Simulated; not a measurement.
# Al₂H (quartet): one geometry, many settings at distance Al1–H3 = 1.718 Å

Aim: run Al₂H (quartet) at one geometry under a spread of methods and options, and see what each costs and gives.

The runs use an electronic-structure code, Gaussian basis; the settings change from run to run.

19 further runs of the same task are left out: 17 that didn't finish, 2 set aside as unsound or not needed.

## Step 1: What is computed

The geometry derives from a PBE0/def2-TZVP stationary point (not a proven minimum). One bond is set to the value named and the two fragments are kept rigid.

3 atoms, charge 0, spin multiplicity 4.

Atoms are counted from 1 here; the program's logs count them from 0.

Bond lengths: Al1–Al2 2.360 Å, Al1–H3 1.718 Å. Angles: Al2–Al1–H3 180.0°.

## Step 2: MP2 on UHF/6-31G

Input file in.yaml:

```yaml
crystal:
  periodic: [false, false, false]
  atoms:
    - {symbol: Al, position_ang: [0.000000, 0.000000, -0.214139]}
    - {symbol: Al, position_ang: [0.000000, 0.000000, 2.146277]}
    - {symbol: H, position_ang: [0.000000, 0.000000, -1.932139]}
basis:
  gaussian: {orbitals: 6-31G}
magnetization: {spin_polarized: true, initial_magnetization: 3}
correlation: {method: mp2, electrons: outside_noble_gas}
```

Run with:

```
$ dft run in.yaml --threads 1 --pin off --events-out ev --progress --plain --max-ram 2393MiB
```

The program printed:

```text
Functional definition: HF
  name "HF"
  cite "Fock, Z. Phys. 61, 126 (1930) doi:10.1007/BF01340294"
  parent pbe
  exchange = exact_x
  correlation = 0
308 factors; integrals over basis functions are off by at most 1.4e-4 eV
mean field evaluation 1: about -13177.0364 eV, gradient 5.1e0 eV
mean field evaluation 2: about -13177.0541 eV, gradient 5.1e0 eV
mean field evaluation 4: about -13177.9000 eV, gradient 1.4e0 eV
mean field evaluation 8: about -13178.0452 eV, gradient 2.6e-1 eV
mean field evaluation 16: about -13177.9054 eV, gradient 9.5e-1 eV
mean field -13178.05052990 eV, -484.2844245703 hartree, gradient 3.5e-6 eV, S^2 3.761561; 2 other end points of the search recorded, 0 dependent functions left out
10 core orbitals not correlated: weight in the atoms' cores, before any rotation towards them, 1.000 or more for the frozen orbitals, at most 0.000 for the correlated occupied ones
reference -13178.05052990 eV, -484.2844245703 hartree; 5, 2 occupied and 13, 16 virtual orbitals, 308 factors
second order -1.30839914 eV of doubles, -0.00000000 eV of singles
Total energy: -13179.35892904 eV, -484.3325073520 hartree
```

Run time: 1.5 s. Hardware: 1 thread of Intel Xeon at 2.50GHz, shared host.

From the report: ⟨S²⟩ of the determinant 3.762 (pure quartet: 3.75).

## Step 3: CCSD on UHF/6-31G

in.yaml: that of step 2 with these lines changed.

```diff
@@ -9,2 +9,4 @@
 magnetization: {spin_polarized: true, initial_magnetization: 3}
-correlation: {method: mp2, electrons: outside_noble_gas}
+hamiltonian: {pseudopotentials: {relativity: scalar}}
+correlation: {method: ccsd, electrons: all, diis_vectors: 2}
+scf: {lower_state_search: light}
```

Same command.

The program printed, cut to the lines that bear on the results:

```text
Functional definition: HF
  name "HF"
  cite "Fock, Z. Phys. 61, 126 (1930) doi:10.1007/BF01340294"
  parent pbe
[...]
308 factors; integrals over basis functions are off by at most 1.4e-4 eV
[...]
mean field -13199.62007844 eV, -485.0770908589 hartree, gradient 3.6e-6 eV, S^2 3.761751; 5 other end points of the search recorded, 0 dependent functions left out
determinant -13199.62007844 eV, -485.0770908589 hartree, with singles and doubles -13201.69977751 eV, -485.1535183899 hartree
determinant -13197.67952590 eV, -485.0057768683 hartree, with singles and doubles -13199.34209920 eV, -485.0668753102 hartree
determinant -13196.70969306 eV, -484.9701361689 hartree, with singles and doubles -13199.11539668 eV, -485.0585441464 hartree
determinant -13196.47525046 eV, -484.9615205622 hartree, with singles and doubles -13198.50207391 eV, -485.0360049500 hartree
reference -13199.62007844 eV, -485.0770908589 hartree; 15, 12 occupied and 13, 16 virtual orbitals, 308 factors
second order -1.49107414 eV of doubles, -0.00000000 eV of singles
cycle   1  -2.07936158 eV  change    3.4e-4 eV  update   9.1e-4
[...]
cycle   8  -2.07935553 eV  change   -1.9e-5 eV  update   8.2e-6
Total energy: -13201.69943397 eV, -485.1535057650 hartree
Relativity: scalar
```

Run time: 7 s. Hardware: 1 thread of Intel Xeon at 2.50GHz, shared host.

From the report: ⟨S²⟩ of the determinant 3.762 (pure quartet: 3.75); correlation -2.0794 eV; T1 0.016; largest double amplitude 0.10.

## Step 4: HF/def2-mTZVP

Input file in.yaml:

```yaml
crystal:
  periodic: [false, false, false]
  atoms:
    - {symbol: Al, position_ang: [0.000000, 0.000000, -0.214139]}
    - {symbol: Al, position_ang: [0.000000, 0.000000, 2.146277]}
    - {symbol: H, position_ang: [0.000000, 0.000000, -1.932139]}
basis:
  gaussian: {orbitals: def2-mTZVP}
magnetization: {spin_polarized: false, initial_magnetization: 3}
hamiltonian: {xc: hf}
accuracy: high
output: {orbitals: {seedname: orbitals}}
```

Launched as before.

The program printed:

```text
Functional definition: HF
  name "HF"
  cite "Fock, Z. Phys. 61, 126 (1930) doi:10.1007/BF01340294"
  parent pbe
  exchange = exact_x
  correlation = 0
774 factors; integrals over basis functions are off by at most 3.3e-9 eV
mean field evaluation 1: about -13178.1074 eV, gradient 5.9e0 eV
mean field evaluation 2: about -13178.2215 eV, gradient 6.3e0 eV
mean field evaluation 4: about -13179.0664 eV, gradient 1.6e0 eV
mean field evaluation 8: about -13179.1836 eV, gradient 6.1e-1 eV
mean field evaluation 16: about -13179.2171 eV, gradient 1.9e-6 eV
mean field evaluation 32: about -13179.1982 eV, gradient 3.7e-1 eV
mean field -13179.21710528 eV, -484.3272954249 hartree, gradient 9.3e-9 eV, S^2 3.750000; 1 other end points of the search recorded, 0 dependent functions left out
reference -13179.21710528 eV, -484.3272954249 hartree; 15, 12 occupied and 32, 35 virtual orbitals, 774 factors
Total energy: -13179.21710528 eV, -484.3272954249 hartree
```

Wall time 3.5 s (1 thread of Intel Xeon at 2.50GHz, shared host).

## Step 5: CASCI(5,7)/6-31G

in.yaml: that of step 4 with these lines changed.

```diff
@@ -7,6 +7,6 @@
 basis:
-  gaussian: {orbitals: def2-mTZVP}
+  gaussian: {orbitals: 6-31G}
 magnetization: {spin_polarized: false, initial_magnetization: 3}
-hamiltonian: {xc: hf}
+correlation: {active_space: {window: {electrons: 5, orbitals: 7}, fixed_orbitals: true, states: [{multiplicity: 4, weights: [0.5, 1, 0.5, 1]}, {multiplicity: 6, weights: [1]}], root: 2}}
 accuracy: high
-output: {orbitals: {seedname: orbitals}}
+scf: {lower_state_search: full}
```

Same command.

The program printed, cut to the lines that bear on the results:

```text
Functional definition: HF
  name "HF"
  cite "Fock, Z. Phys. 61, 126 (1930) doi:10.1007/BF01340294"
  parent pbe
[...]
570 factors; integrals over basis functions are off by at most 2.8e-9 eV
[...]
mean field -13178.00121981 eV, -484.2826124580 hartree, gradient 2.9e-8 eV, S^2 3.750000; 7 other end points of the search recorded, 0 dependent functions left out
reference -13178.00121981 eV, -484.2826124580 hartree; 15, 12 occupied and 13, 16 virtual orbitals, 570 factors
state -13178.39018948 eV, -484.2969068297 hartree
state -13175.85687469 eV, -484.2038092284 hartree
state -13175.85687469 eV, -484.2038092284 hartree
state -13175.74150134 eV, -484.1995693358 hartree
state -13171.95824997 eV, -484.0605374124 hartree
Total energy: -13175.85687469 eV, -484.2038092284 hartree
```

Wall time 4 s (1 thread of Intel Xeon at 2.50GHz, shared host).

From the report: 68 determinants; active occupations (of the averaged states) 1.74, 1.00, 0.69, 0.69, 0.57, 0.32, 0.01.

## Step 6: CASSCF(3,10)/6-31G

Input file in.yaml:

```yaml
crystal:
  periodic: [false, false, false]
  atoms:
    - {symbol: Al, position_ang: [0.000000, 0.000000, -0.214139]}
    - {symbol: Al, position_ang: [0.000000, 0.000000, 2.146277]}
    - {symbol: H, position_ang: [0.000000, 0.000000, -1.932139]}
basis:
  gaussian: {orbitals: 6-31G}
magnetization: {spin_polarized: false, initial_magnetization: 3}
correlation: {active_space: {window: {electrons: 3, orbitals: 10}}}
```

Same command.

The program printed:

```text
Functional definition: HF
  name "HF"
  cite "Fock, Z. Phys. 61, 126 (1930) doi:10.1007/BF01340294"
  parent pbe
  exchange = exact_x
  correlation = 0
308 factors; integrals over basis functions are off by at most 1.4e-4 eV
mean field evaluation 1: about -13177.0315 eV, gradient 5.4e0 eV
mean field evaluation 2: about -13177.0418 eV, gradient 5.4e0 eV
mean field evaluation 4: about -13177.8597 eV, gradient 1.5e0 eV
mean field evaluation 8: about -13177.9965 eV, gradient 3.1e-1 eV
mean field evaluation 16: about -13178.0011 eV, gradient 1.2e-6 eV
mean field -13178.00111447 eV, -484.2826085869 hartree, gradient 1.2e-6 eV, S^2 3.750000; 2 other end points of the search recorded, 0 dependent functions left out
reference -13178.00111447 eV, -484.2826085869 hartree; 15, 12 occupied and 13, 16 virtual orbitals, 308 factors
state -13178.35440437 eV, -484.2955917513 hartree
Total energy: -13178.35440437 eV, -484.2955917513 hartree
```

Run time: 12 s. Hardware: 1 thread of Intel Xeon at 2.50GHz, shared host.

From the report: 120 determinants; active occupations 0.99, 0.97, 0.97, 0.03, 0.03, 0.01, 0.00, 0.00, 0.00, 0.00.

## Step 7: CCSD(T) on UHF/6-31++G**

Input file in.yaml:

```yaml
crystal:
  periodic: [false, false, false]
  atoms:
    - {symbol: Al, position_ang: [0.000000, 0.000000, -0.214139]}
    - {symbol: Al, position_ang: [0.000000, 0.000000, 2.146277]}
    - {symbol: H, position_ang: [0.000000, 0.000000, -1.932139]}
basis:
  gaussian: {orbitals: "6-31++G**"}
magnetization: {spin_polarized: true, initial_magnetization: 3}
correlation: {method: ccsd_t, electrons: outside_noble_gas}
scf: {lower_state_search: off}
output: {forces: true}
```

The command is unchanged.

The program printed, cut to the lines that bear on the results:

```text
Functional definition: HF
  name "HF"
  cite "Fock, Z. Phys. 61, 126 (1930) doi:10.1007/BF01340294"
  parent pbe
[...]
419 factors; integrals over basis functions are off by at most 1.6e-3 eV
[...]
mean field -13178.59589896 eV, -484.3044665137 hartree, gradient 2.5e-6 eV, S^2 3.768205; 0 other end points of the search recorded, 0 dependent functions left out
10 core orbitals not correlated: weight in the atoms' cores, before any rotation towards them, 1.000 or more for the frozen orbitals, at most 0.000 for the correlated occupied ones
reference -13178.59589896 eV, -484.3044665137 hartree; 5, 2 occupied and 37, 40 virtual orbitals, 419 factors
second order -2.19696342 eV of doubles, -0.00000000 eV of singles
cycle   1  -2.62478996 eV  change   -4.3e-1 eV  update   7.4e-2
[...]
cycle  15  -2.87454564 eV  change    1.7e-7 eV  update   1.8e-7
perturbative correction -0.13641111 eV, -0.0050130159 hartree
[...]
Total energy: -13181.60685572 eV, -484.4151171335 hartree
Atom 0 at     0.000000     0.000000    -0.214139 Å, force     0.000000     0.000000    -1.539659 eV/Å
Atom 1 at     0.000000     0.000000     2.146277 Å, force     0.000000    -0.000000     0.155738 eV/Å
Atom 2 at     0.000000     0.000000    -1.932139 Å, force     0.000000    -0.000000     1.383921 eV/Å
Dipole moment:    -0.000000    -0.000000     0.104165 e Å
Checks for a lower state left out: starts, cluster_reference, orbital_swaps, neighbouring_geometries, increment
```

Run time: 8.5 s. Hardware: 1 thread of Intel Xeon at 2.50GHz, shared host.

From the report: ⟨S²⟩ of the determinant 3.768 (pure quartet: 3.75); correlation -3.0110 eV; T1 0.035; largest double amplitude 0.08.

## Step 8: All runs side by side

Where basis and cores are those of an earlier FCI/6-31G run (-13180.0425 eV), and the state is the same kind, the miss against it is given.

```tsv
level	correlated	functions	energy (eV)	from FCI (meV)	time
MP2 on UHF/6-31G	outside noble gas	28	-13179.3589	683.6	1.5 s
CCSD on UHF/6-31G (relativity set)	all	28	-13201.6994		7 s
HF/def2-mTZVP		47	-13179.2171		3.5 s
CASCI(5,7)/6-31G (excited root 2 of an average)		28	-13175.8569		4 s
CASSCF(3,10)/6-31G		28	-13178.3544	1688.1	12 s
CCSD(T) on UHF/6-31++G**	outside noble gas	52	-13181.6069		8.5 s
```

## Step 9: Results

```
quantity                     value
    runs                         6
quickest   MP2 on UHF/6-31G, 1.5 s
 slowest  CASSCF(3,10)/6-31G, 12 s
```

Total energies in different bases, with other cores or another treatment of relativity can't be set against each other. CASSCF(3,10)/6-31G took 8 times as long as MP2 on UHF/6-31G; the jobs differ in more than the method. Hartree-Fock, CASSCF and CASCI lack dynamic correlation by design.
